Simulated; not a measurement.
System: chalcopyrite ZnSiP2. Method: PBE-D4 (PAW).

Settings: plane-wave cutoff 500 eV, 8×8×8 k mesh, gaussian smearing 0.02 eV, scalar-relativistic PAW data made under PBE.

Cell (relaxed at this level):

ZnP2Si has the tetragonal space group I-42d (No. 122), the chalcopyrite structure, Pearson symbol tI16. Lattice parameters: a = b = 5.355 Å, c = 10.423 Å, α = β = γ = 90.00°. Zn on 4a is surrounded by 4 P at 2.349 Å (tetrahedral). Si on 4b has 4 P at 2.250 Å (tetrahedral). P on 8d is coordinated by 2 Si at 2.250 Å and 2 Zn at 2.349 Å (tetrahedral). (Neighbours: up to the widest gap in distance over summed covalent radii, below 1.35, at either atom; cation-cation and far metal-metal contacts left out.)
(The calculation used a cell of 8 atoms; values per cell refer to that cell.)

### Question
What does this level give for the band gap?

### Answer

* **band gap**: 1.28 eV (on the SCF k mesh)

Measured, for comparison: band gap 2.1 eV (temperature not stated, no zero-point or thermal correction, single crystal, optical, our sources range from 2.07 to 2.30; as tabulated in Martinez et al. (2015), arXiv:1506.05371). Computed (rounded) less measured: band gap -0.82 eV (-0.79 eV to -1.02 eV over the range).

The program is a quantum-chemistry and plane-wave code.
